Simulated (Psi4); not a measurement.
**HF (hydrogen fluoride): wB97X-V/cc-pVTZ**

What is the vertical singlet–triplet gap of HF (hydrogen fluoride) at wB97X-V/cc-pVTZ? 

The results are computed with Psi4 1.11.

**Experimental background.**

NIST CCCBDB quotes, for the gas: dipole moment 1.82 D.

How close the calculation comes is told below.

### Step 1. The molecule

The species is HF (2 atoms), meant as a singlet with charge 0. As SMILES, `F`. The shape is that of a PBE0-D4/def2-TZVP optimisation.

Bond lengths: F1–H2 0.920 Å.

### Step 2. A single-point energy at wB97X-V/cc-pVTZ

File input.json:

```json
{
  "schema_name": "qcschema_input",
  "schema_version": 1,
  "molecule": {
    "schema_name": "qcschema_molecule",
    "schema_version": 2,
    "symbols": ["F", "H"],
    "geometry": [-0.73699319, 0.2732544, -0.37114221, 0.73699319, -0.2732544, 0.37114221],
    "molecular_charge": 0,
    "molecular_multiplicity": 1,
    "fix_symmetry": "c1"
  },
  "driver": "energy",
  "model": {
    "method": "wb97x-v",
    "basis": "cc-pVTZ"
  },
  "keywords": {
    "puream": true,
    "e_convergence": 1e-09,
    "d_convergence": 1e-08,
    "scf_type": "pk",
    "dft_radial_points": 99,
    "dft_spherical_points": 590
  }
}
```

Command:

```sh
$ psi4 --qcschema input.json -n 1 --memory 1600MB
```

stdout:

```text
[...]
  Running in c1 symmetry.
[...]
  Nuclear repulsion =    5.176952304055543
[...]
  Multiplicity = 1
[...]
  Nalpha       = 5
  Nbeta        = 5
[...]
    Number of basis functions: 44
[...]
   @RKS iter   1:  -100.39613348578310   -2.85696e-01   8.99088e-03 DIIS/ADIIS
[...]
   @RKS iter   9:  -100.44487457628470   -4.12115e-13   1.99500e-09 DIIS
[...]
    Orbital Energies [Eh]
    ---------------------
    Doubly Occupied:
       1A    -24.740241     2A     -1.317502     3A     -0.652646
       4A     -0.516412     5A     -0.516412
[...]
  @RKS Final Energy:  -100.44487457628470
   => Energetics <=
    Nuclear Repulsion Energy =              5.1769523040555434
    One-Electron Energy =                -150.5480414498640869
    Two-Electron Energy =                  52.6447649115458347
    DFT Exchange-Correlation Energy =      -7.7619613596801402
    Empirical Dispersion Energy =           0.0000000000000000
    VV10 Nonlocal Energy =                  0.0434110176581581
    Total Energy =                       -100.4448745762847039
[...]
 Multipole Moments:
 ------------------------------------------------------------------------------------
     Multipole            Electronic (a.u.)      Nuclear  (a.u.)        Total (a.u.)
 ------------------------------------------------------------------------------------
 L = 1.  Multiply by 2.5417464519 to convert [e a0] to [Debye]
 Dipole X            :          0.0000000           -0.0000000            0.0000000
 Dipole Y            :          0.0000000            0.0000000            0.0000000
 Dipole Z            :         -0.1440886            0.8627082            0.7186196
 Magnitude           :                                                    0.7186196
[...]
```

The result, in JSON:

```text
{
 "driver": "energy",
 "model": {
  "method": "wb97x-v",
  "basis": "cc-pVTZ"
 },
 "success": true,
 "return_result": -100.4448745762847,
 "properties": {
  "calcinfo_nbasis": 44,
  "calcinfo_nmo": 44,
  "calcinfo_nalpha": 5,
  "calcinfo_nbeta": 5,
  "calcinfo_natom": 2,
  "nuclear_repulsion_energy": 5.176952304055543,
  "return_energy": -100.4448745762847,
  "scf_one_electron_energy": -150.5480414498641,
  "scf_two_electron_energy": 52.644764911545835,
  "scf_vv10_energy": 0.043411017658158066,
  "scf_xc_energy": -7.76196135968014,
  "scf_dipole_moment": [2.39503616078192e-16, 1.346700770040864e-15, 0.7186196153337341],
  "scf_total_energy": -100.4448745762847,
  "scf_iterations": 9
 }
}
```

Wall time 22 s (1 thread of Intel Xeon at 2.50GHz (Skylake/Cascade Lake), shared host); peak memory 0.38 GiB.

### Step 3. The triplet at the same level

File fh.xyz:

```xyz
2
FH
F     -0.390000     0.144600    -0.196400
H      0.390000    -0.144600     0.196400
```

File run_ase.py:

```python
import numpy as np
from ase.calculators.psi4 import Psi4
from ase.io import read

mol = read('fh.xyz')
calc = Psi4(atoms=mol, method='wb97x-v', basis='cc-pVTZ', memory='1600MB', num_threads=1, charge=0, multiplicity=3, label='psi4-calc', reference='uks')
calc.psi4.set_options({'puream': True, 'e_convergence': 1e-09, 'd_convergence': 1e-08, 'scf_type': 'pk', 'dft_radial_points': 99, 'dft_spherical_points': 590, 'maxiter': 100})
mol.calc = calc

print(f'energy: {mol.get_potential_energy():.6f} eV')
```

Command:

```sh
$ python run_ase.py
```

psi4-calc.dat:

```text
[...]
  Running in c1 symmetry.
[...]
  Nuclear repulsion =    5.176952311050555
[...]
  Multiplicity = 3
[...]
  Nalpha       = 6
  Nbeta        = 4
[...]
    Number of basis functions: 44
[...]
   @UKS iter   1:  -100.05307490267215    5.73621e-02   4.41019e-03 ADIIS/DIIS
[...]
   @UKS iter  10:  -100.06677847880039   -3.41061e-13   1.14935e-09 DIIS
[...]
   @S^2 Observed:                2.001434532E+00
[...]
    Orbital Energies [Eh]
    ---------------------
    Alpha Occupied:
       1A    -25.038855     2A     -1.579572     3A     -0.876873
       4A     -0.839734     5A     -0.753355     6A     -0.188098
    Alpha Virtual:
       7A      0.406758     8A      0.614658     9A      0.636166
      10A      0.666979    11A      0.790746    12A      0.808299
      13A      1.161153    14A      1.325824    15A      1.828730
      16A      1.828902    17A      2.044436    18A      2.136996
      19A      2.179005    20A      2.826215    21A      3.306113
      22A      3.306381    23A      3.586961    24A      3.601361
      25A      3.912744    26A      3.930097    27A      3.942612
[...]
  @UKS Final Energy:  -100.06677847880039
   => Energetics <=
    Nuclear Repulsion Energy =              5.1769523110505551
    One-Electron Energy =                -148.0496729921977703
    Two-Electron Energy =                  50.4051515990678212
    DFT Exchange-Correlation Energy =      -7.6424255034926416
    Empirical Dispersion Energy =           0.0000000000000000
    VV10 Nonlocal Energy =                  0.0432161067716596
    Total Energy =                       -100.0667784788003871
[...]
 Multipole Moments:
 ------------------------------------------------------------------------------------
     Multipole            Electronic (a.u.)      Nuclear  (a.u.)        Total (a.u.)
 ------------------------------------------------------------------------------------
 L = 1.  Multiply by 2.5417464519 to convert [e a0] to [Debye]
 Dipole X            :         -1.5184645            0.7314574           -0.7870070
 Dipole Y            :          0.5629999           -0.2712019            0.2917980
 Dipole Z            :         -0.7646831            0.3683545           -0.3963287
 Magnitude           :                                                    0.9282255
[...]
```

The script printed:

```text
energy: -2722.955737 eV
```

Wall time 28 s (1 thread of Intel Xeon at 2.50GHz (Skylake/Cascade Lake), shared host); peak memory 0.39 GiB.

### Step 4. Summary of results

At wB97X-V/cc-pVTZ:

```
                                        quantity          value
                           singlet: total energy  -100.44487 Eh
                          singlet: dipole moment         1.83 D
                            singlet: HOMO energy      -14.05 eV
                            singlet: LUMO energy        3.15 eV
                          singlet: HOMO–LUMO gap       17.20 eV
                           triplet: total energy  -100.06678 Eh
                          triplet: dipole moment         2.36 D
     triplet: HOMO energy (highest over α and β)       -5.12 eV
                                   triplet: ⟨S²⟩          2.001
vertical energy of the triplet above the singlet      10.289 eV
```

What this shows: At this shape the triplet lies 10.29 eV (993 kJ/mol) above the singlet. At wB97X-V/cc-pVTZ: The measured dipole moment is 1.82 D (NIST CCCBDB); the computed value is within 0.01 D.
